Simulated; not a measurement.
# BF (triplet): correlated methods under varied settings

What do other methods and options give for BF (triplet) at this geometry, and how long do they take?

Program: an electronic-structure code, Gaussian basis. Level of theory: the settings change from run to run. These are calculated values, not measurements.

12 further runs of the same task are left out: 2 for a known fault of the program, 3 that didn't finish, 7 set aside as unsound or not needed.

## (1) What is computed

The geometry is a PBE0/def2-TZVP stationary point (not a proven minimum) of the parent state, kept for this charge and spin.

2 atoms, charge 0, spin multiplicity 3.

Atoms are counted from 1 here; the program's logs count them from 0.

Bond lengths: B1–F2 1.263 Å.

## (2) CCSD(T) on ROHF/cc-pVTZ

The input, in.yaml:

```yaml
crystal:
  periodic: [false, false, false]
  atoms:
    - {symbol: B, position_ang: [0.000000, 0.000000, 0.000000]}
    - {symbol: F, position_ang: [0.000000, 0.000000, 1.263100]}
basis:
  gaussian: {orbitals: cc-pVTZ}
magnetization: {spin_polarized: false, initial_magnetization: 2}
correlation: {method: ccsd_t, electrons: valence}
scf: {omitted_lower_state_checks: [cluster_reference]}
```

Run with:

```
$ dft run in.yaml --threads 1 --pin off --events-out ev --progress --plain --max-ram 2393MiB
```

Output, cut to the lines that bear on the results:

```text
Functional definition: HF
  name "HF"
  cite "Fock, Z. Phys. 61, 126 (1930) doi:10.1007/BF01340294"
  parent pbe
[...]
374 factors; integrals over basis functions are off by at most 1.0e-3 eV
[...]
mean field -3375.82632662 eV, -124.0593292859 hartree, gradient 2.9e-6 eV, S^2 2.000000; 2 other end points of the search recorded, 0 dependent functions left out
2 core orbitals not correlated: weight in the atoms' cores, before any rotation towards them, 1.000 or more for the frozen orbitals, at most 0.000 for the correlated occupied ones
reference -3375.82632662 eV, -124.0593292859 hartree; 6, 4 occupied and 52, 54 virtual orbitals, 374 factors
second order -7.94821654 eV of doubles, -0.02105748 eV of singles
cycle   1  -7.87993874 eV  change    9.0e-2 eV  update   6.2e-2
[...]
cycle  10  -8.09726839 eV  change    3.9e-6 eV  update   4.2e-6
perturbative correction -0.24387235 eV, -0.0089621436 hartree
Total energy: -3384.16746736 eV, -124.3658605542 hartree
Checks for a lower state left out: cluster_reference
```

Wall time 1.3 s (1 thread of Arm Neoverse V2, shared host).

From the report: correlation -8.3411 eV; T1 0.019; largest double amplitude 0.03.

## (3) BCCD(T) on UHF/aug-cc-pVDZ

The input, in.yaml:

```yaml
crystal:
  periodic: [false, false, false]
  atoms:
    - {symbol: B, position_ang: [0.000000, 0.000000, 0.000000]}
    - {symbol: F, position_ang: [0.000000, 0.000000, 1.263100]}
basis:
  gaussian: {orbitals: aug-cc-pVDZ}
magnetization: {spin_polarized: true, initial_magnetization: 2}
correlation: {method: bccd_t, electrons: valence}
output: {forces: true}
```

Same command.

Output, cut to the lines that bear on the results:

```text
Functional definition: HF
  name "HF"
  cite "Fock, Z. Phys. 61, 126 (1930) doi:10.1007/BF01340294"
  parent pbe
[...]
439 factors; integrals over basis functions are off by at most 9.9e-4 eV
[...]
mean field -3374.78702356 eV, -124.0211356029 hartree, gradient 1.5e-6 eV, S^2 2.003189; 3 other end points of the search recorded, 0 dependent functions left out
2 core orbitals not correlated: weight in the atoms' cores, before any rotation towards them, 1.000 or more for the frozen orbitals, at most 0.000 for the correlated occupied ones
reference -3374.78702356 eV, -124.0211356029 hartree; 6, 4 occupied and 38, 40 virtual orbitals, 439 factors
second order -6.42746470 eV of doubles, -0.00000000 eV of singles
cycle   1  -6.37689431 eV  change    5.1e-2 eV  update   6.7e-2
[...]
cycle  11  -6.56237179 eV  change   -2.5e-6 eV  update   3.5e-6
perturbative correction -0.18459725 eV, -0.0067838239 hartree
[...]
Total energy: -3381.53399260 eV, -124.2690821420 hartree
Atom 0 at     0.000000     0.000000     0.000000 Å, force    -0.000000    -0.000000    -4.497708 eV/Å
Atom 1 at     0.000000     0.000000     1.263100 Å, force    -0.000000     0.000000     4.497708 eV/Å
Dipole moment:    -0.000000     0.000000    -0.055348 e Å
```

Wall time 4 s (1 thread of Arm Neoverse V2, shared host).

From the report: ⟨S²⟩ of the determinant 2.003 (pure triplet: 2.00); correlation -6.7470 eV; largest double amplitude 0.02.

## (4) HF/def2-mTZVP

The input, in.yaml:

```yaml
crystal:
  periodic: [false, false, false]
  atoms:
    - {symbol: B, position_ang: [0.000000, 0.000000, 0.000000]}
    - {symbol: F, position_ang: [0.000000, 0.000000, 1.263100]}
basis:
  gaussian: {orbitals: def2-mTZVP, point_charges: [{charge: -0.50, position_ang: [4.984, -0.773, 0.745]}]}
magnetization: {spin_polarized: true, initial_magnetization: 2}
hamiltonian: {xc: hf}
output: {forces: true, orbitals: {seedname: orbitals}}
```

Same command.

Output, cut to the lines that bear on the results:

```text
Functional definition: HF
  name "HF"
  cite "Fock, Z. Phys. 61, 126 (1930) doi:10.1007/BF01340294"
  parent pbe
[...]
321 factors; integrals over basis functions are off by at most 1.4e-3 eV
[...]
mean field -3375.93242636 eV, -124.0632283797 hartree, gradient 2.3e-7 eV, S^2 2.003303; 3 other end points of the search recorded, 0 dependent functions left out
[...]
reference -3375.93242636 eV, -124.0632283797 hartree; 8, 6 occupied and 30, 32 virtual orbitals, 321 factors
Total energy: -3375.93242636 eV, -124.0632283797 hartree
Atom 0 at     0.000000     0.000000     0.000000 Å, force     0.065296    -0.010127    -2.192233 eV/Å
Atom 1 at     0.000000     0.000000     1.263100 Å, force    -0.046836     0.007264     2.206862 eV/Å
Dipole moment:     0.027612    -0.004283    -0.181156 e Å
```

Wall time 0.39 s (1 thread of Arm Neoverse V2, shared host).

From the report: ⟨S²⟩ of the determinant 2.003 (pure triplet: 2.00).

## (5) CCSD/pcseg-2

The input, in.yaml:

```yaml
crystal:
  periodic: [false, false, false]
  atoms:
    - {symbol: B, position_ang: [0.000000, 0.000000, 0.000000]}
    - {symbol: F, position_ang: [0.000000, 0.000000, 1.263100]}
basis:
  gaussian: {orbitals: pcseg-2}
magnetization: {spin_polarized: true, initial_magnetization: 2}
hamiltonian: {xc: {name: B3LYP}}
correlation: {method: ccsd, electrons: valence}
output: {forces: true}
```

The command is unchanged.

Output, cut to the lines that bear on the results:

```text
Functional definition: B3LYP
  name "B3LYP"
  cite "Stephens, Devlin, Chabalowski & Frisch, J. Phys. Chem. 98, 11623 (1994) doi:10.1021/j100096a001"
  cite "Becke, Phys. Rev. A 38, 3098 (1988) doi:10.1103/PhysRevA.38.3098"
  cite "Lee, Yang & Parr, Phys. Rev. B 37, 785 (1988) doi:10.1103/PhysRevB.37.785"
  cite "Vosko, Wilk & Nusair, Can. J. Phys. 58, 1200 (1980) doi:10.1139/p80-159"
[...]
365 factors; integrals over basis functions are off by at most 1.7e-3 eV
[...]
mean field -3390.33118989 eV, -124.5923731795 hartree, gradient 1.3e-6 eV, S^2 2.001741; 0 other end points of the search recorded, 0 dependent functions left out
2 core orbitals not correlated: weight in the atoms' cores, before any rotation towards them, 1.000 or more for the frozen orbitals, at most 0.000 for the correlated occupied ones
reference -3375.48636397 eV, -124.0468358889 hartree; 6, 4 occupied and 52, 54 virtual orbitals, 365 factors
second order -8.06126542 eV of doubles, -0.28220656 eV of singles
cycle   1  -7.89124761 eV  change    4.4e-1 eV  update   7.2e-2
[...]
cycle  11  -8.12897884 eV  change   -4.0e-6 eV  update   1.4e-6
[...]
Total energy: -3383.61534281 eV, -124.3455703514 hartree
Atom 0 at     0.000000     0.000000     0.000000 Å, force    -0.000000     0.000000    -2.522460 eV/Å
Atom 1 at     0.000000     0.000000     1.263100 Å, force     0.000000    -0.000000     2.522460 eV/Å
Dipole moment:     0.000000    -0.000000    -0.106448 e Å
```

Run time: 4.9 s. Hardware: 1 thread of Arm Neoverse V2, shared host.

From the report: ⟨S²⟩ of the determinant 2.002 (pure triplet: 2.00); correlation -8.1290 eV; T1 0.012; largest double amplitude 0.03. The orbitals are Kohn-Sham ones, so correlation energy and T1 don't compare with those on Hartree-Fock orbitals.

## (6) NEVPT4(SD)(6,5)/6-31G

The input, in.yaml:

```yaml
crystal:
  periodic: [false, false, false]
  atoms:
    - {symbol: B, position_ang: [0.000000, 0.000000, 0.000000]}
    - {symbol: F, position_ang: [0.000000, 0.000000, 1.263100]}
basis:
  gaussian: {orbitals: 6-31G}
magnetization: {spin_polarized: false, initial_magnetization: 2}
correlation: {method: fic_nevpt4_sd, electrons: valence, active_space: {window: {electrons: 6, orbitals: 5}}}
```

The command is unchanged.

Output:

```text
Functional definition: HF
  name "HF"
  cite "Fock, Z. Phys. 61, 126 (1930) doi:10.1007/BF01340294"
  parent pbe
  exchange = exact_x
  correlation = 0
201 factors; integrals over basis functions are off by at most 1.2e-4 eV
mean field evaluation 1: about -3371.7021 eV, gradient 1.8e1 eV
mean field evaluation 2: about -3371.7066 eV, gradient 1.8e1 eV
mean field evaluation 4: about -3373.2173 eV, gradient 2.2e0 eV
mean field evaluation 8: about -3373.2350 eV, gradient 1.0e-1 eV
mean field evaluation 16: about -3373.2384 eV, gradient 4.6e-1 eV
mean field -3373.23504405 eV, -123.9641014082 hartree, gradient 1.2e-6 eV, S^2 2.000000; 2 other end points of the search recorded, 0 dependent functions left out
reference -3373.23504405 eV, -123.9641014082 hartree; 8, 6 occupied and 10, 12 virtual orbitals, 201 factors
state -3373.80014089 eV, -123.9848683337 hartree
state -3373.80014089 eV, -123.9848683337 hartree; corrected -3377.18288452 eV, -124.1091818694 hartree
Total energy: -3377.18288452 eV, -124.1091818694 hartree
```

Wall time 0.7 s (1 thread of Arm Neoverse V2, shared host).

From the report: 48 determinants; active occupations 2.00, 1.99, 1.00, 1.00, 0.01.

## (7) The runs in one table

Where basis and cores are those of an earlier UCCSDT(Q)/cc-pVTZ run (-3384.1825 eV), and the state is the same kind, the miss against it is given.

| level | correlated | functions | energy (eV) | from UCCSDT(Q) (meV) | time |
| --- | --- | --- | --- | --- | --- |
| CCSD(T) on ROHF/cc-pVTZ | valence | 60 | -3384.1675 | 15.0 | 1.3 s |
| BCCD(T) on UHF/aug-cc-pVDZ | valence | 46 | -3381.5340 |  | 4 s |
| HF/def2-mTZVP (beside a point charge) |  | 38 | -3375.9324 |  | 0.39 s |
| CCSD/pcseg-2 (on B3LYP orbitals) | valence | 60 | -3383.6153 |  | 4.9 s |
| NEVPT4(SD)(6,5)/6-31G | valence | 18 | -3377.1829 |  | 0.7 s |

## (8) Outcome

```
quantity                                          value
    runs                                              5
quickest  HF/def2-mTZVP (beside a point charge), 0.39 s
 slowest        CCSD/pcseg-2 (on B3LYP orbitals), 4.9 s
```

In words: Total energies in different bases, with other cores or another treatment of relativity can't be set against each other. CCSD/pcseg-2 (on B3LYP orbitals) took 13 times as long as HF/def2-mTZVP (beside a point charge); the jobs differ in more than the method.
